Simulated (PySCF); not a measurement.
**C2Si: geometry, coupled-cluster ionisations and excitations**

What coupled-cluster ionisations and excitations should C2Si (`C1#C[Si]1`) show?

Programs: PySCF 2.14.0, with density-fitted response routines of our own. Each step states its level of theory. These are calculated values for one molecule in the gas phase, unless marked as measured. Atoms are numbered from 0 throughout.

**Experimental background.**

Silicon dicarbide is a triangular molecule of C₂ᵥ symmetry, and its electronic ground state is ¹A₁ [3]. Its dipole moment lies along the a-axis and is 2.393 ± 0.006 D, an earlier laboratory result quoted in both rotational studies [1][2].

The ground-state rotational constants of the main isotopologue come from combined fits to laboratory lines and to submillimetre lines from the circumstellar gas of IRC+10216 (CW Leo). Uncertainties are 1σ. In Watson's S-reduction, representation Iʳ, A − (B + C)/2 is 40674.000 ± 0.081 MHz, (B + C)/2 is 11800.11932 ± 0.00084 MHz and (B − C)/4 is 678.41182 ± 0.00076 MHz [1]. In the A-reduction, same representation, the corresponding values are 40673.821 ± 0.037, 11800.14670 ± 0.00066 and 679.28139 ± 0.00053 MHz [2]. The two values of (B − C)/4 differ by about 0.87 MHz, far more than their uncertainties, chiefly because the reductions define the constant differently.

Earlier gas-phase work, quoted in the later papers, gives ground-state fundamentals of 1746.0 cm⁻¹ for the C–C stretch ν₁ and 840.6 cm⁻¹ for the stretch ν₂ between Si and the C₂ unit [3]. The antisymmetric bend ν₃ (b₂), which facilitates internal rotation of C₂, lies at 196.37 cm⁻¹, from laser-induced and dispersed fluorescence of a jet-cooled sample [2]. This motion is soft and strongly anharmonic, so a harmonic frequency is a poor counterpart to the measured ν₃.

Electronic spectra of the jet-cooled molecule, made by laser ablation of silicon in helium with acetylene, were recorded by resonant two-colour two-photon ionization at a resolution of 0.1 nm [3]. The origin bands lie at 498.1 nm for S₁(B₂) ← S₀ and 292.2 nm for S₅(B₁) ← S₀; for S₂(B₁) ← S₀ an apparent origin lies at 393.0 nm [3]. Band maxima give a first ν₂ interval of 508 cm⁻¹ in S₂ and a ν₁ interval of 1376 cm⁻¹ in S₅ [3], both well below the ground-state fundamentals.

Sources

[1] "A high resolution line survey of IRC+10216 with Herschel. First results: Detection of warm silicon dicarbide SiC2" (2010, arXiv:1008.1199)
[2] "Spectroscopic parameters for silacyclopropynylidene, SiC$_2$, from extensive astronomical observations toward CW Leo (IRC +10216) with the Herschel satellite" (2011, arXiv:1112.0106)
[3] "Electronic transitions of jet-cooled SiC2, Si2Cn (n=1-3), Si3Cn (n=1,2), and SiC6H4 between 250 and 710 nm" (2015, arXiv:1503.05138)

The runs below aren't set against these values.

## Step 1: The starting structure

3 atoms, charge 0, multiplicity 1; geometry from: GFN2-xTB.

Bonds of the start (Å): C0–C1 1.32, C1–Si2 1.91, Si2–C0 1.91.

## Step 2: Optimising the geometry at PBE0-D3(BJ)/def2-TZVP

What the job is given:

```
{"job": {"xc": "PBE0", "basis": "def2-TZVP", "d3": "d3bj", "grid": 2, "kind": "geom"}, "charge": 0, "multiplicity": 1}
C     -1.008080     0.257730    -0.536570
C     -0.200570     1.153350     0.010480
Si     0.516870    -0.603460     0.224970
```

Output:

```text
step   0  E = -365.33173504  max force = 0.062579
step   1  E = -365.33832641  max force = 0.009568
step   2  E = -365.33862221  max force = 0.002029
step   3  E = -365.33862802  max force = 0.000162
optimisation converged
```

It took 8.3 s on 2 threads of Intel Xeon Platinum 8488C (Sapphire Rapids), shared host.

Step by step:

```csv
step,energy from step 0 (eV),largest force component (eV/Å)
0,0.0000,3.2179
1,-0.1794,0.4920
2,-0.1874,0.1043
3,-0.1876,0.0083
```

Distances of close pairs at the start and the end, largest changes first:

```csv
bond,before (Å),after (Å),change (Å)
C1–Si2,1.910,1.836,-0.074
C0–Si2,1.910,1.836,-0.074
C0–C1,1.324,1.263,-0.061
```

The next job starts from the end point, and lists it.

```csv
at the end point,value
point group (found at 0.08 Å tolerance),C2v
"rotational constants (GHz, main isotopes)","52.817, 13.163, 10.537"
dipole moment (D),2.36
```

## Step 3: EOM-CCSD: aug-cc-pVTZ

What the job is given:

```
{"job": {"kind": "eom", "basis": "aug-cc-pVTZ", "nip": 2, "nee": 6}, "charge": 0, "multiplicity": 1}
C     -0.975448     0.262079    -0.517652
C     -0.205123     1.116198     0.003725
Si     0.488791    -0.570657     0.212807
```

Method: EOM-CCSD/aug-cc-pVTZ, vertical, frozen core, gas phase.

Output:

```text
E(HF) = -364.5352897882
E(MP2) = -364.9134636906
E(CCSD) = -364.9271294638
T1 diagnostic = 0.0207

EOM-IP-CCSD (eV)   Koopmans (eV)
   9.9263      10.7090
  11.4463      11.3952

EOM-EE-CCSD singlets (eV): 2.7921 3.6624 4.7994 4.8047 5.2473 6.0142

EOM-EE-CCSD triplets (eV): 1.9747 2.9820 3.1261
```

It took 6.2 min on 2 threads of Intel Xeon Platinum 8488C (Sapphire Rapids), shared host.

Ionisations by orbital:

```csv
hole,EOM-IP-CCSD (eV),Koopmans (eV),difference,one-hole weight
HOMO,9.93,10.71,-0.78,0.94
HOMO−1,11.45,11.40,+0.05,0.95
```

Excited states (Hartree-Fock orbitals):

```csv
state,eV,main excitations
singlet 1,2.79,HOMO→LUMO 0.83
singlet 2,3.66,"HOMO→LUMO+1 0.71, HOMO→LUMO+5 0.14"
singlet 3,4.80,HOMO−2→LUMO 0.85
singlet 4,4.80,HOMO−1→LUMO 0.85
singlet 5,5.25,"HOMO−1→LUMO+1 0.72, HOMO−1→LUMO+5 0.15"
singlet 6,6.01,"HOMO−2→LUMO+1 0.56, HOMO−3→LUMO 0.24"
triplet 1,1.97,"HOMO→LUMO 0.72, HOMO−1→LUMO 0.10"
triplet 2,2.98,"HOMO→LUMO+1 0.76, HOMO→LUMO+5 0.18"
triplet 3,3.13,"HOMO−1→LUMO 0.69, HOMO→LUMO 0.15"
```

## Step 4: What came out

```
                            quantity                    value
                         point group                      C2v
rotational constants (main isotopes)  52.82, 13.16, 10.54 GHz
    correlation energy, MP2 and CCSD        -10.29, -10.66 eV
                       T1 diagnostic                   0.0207
      first ionisation (EOM-IP-CCSD)                  9.93 eV
        lowest singlet (EOM-EE-CCSD)                  2.79 eV
```

In words: The optimisation took 3 steps and gained 0.188 eV; among the close pairs (by a distance rule), C1–Si2 changed most, from 1.910 to 1.836 Å. No frequency check was run at this level, so the end point may be a saddle. MP2 recovers 97 % of the CCSD correlation energy. For the hole of the first ionisation, Koopmans' theorem lies 0.78 eV above EOM-IP-CCSD. T1 is over 0.02, so one reference may not be enough.
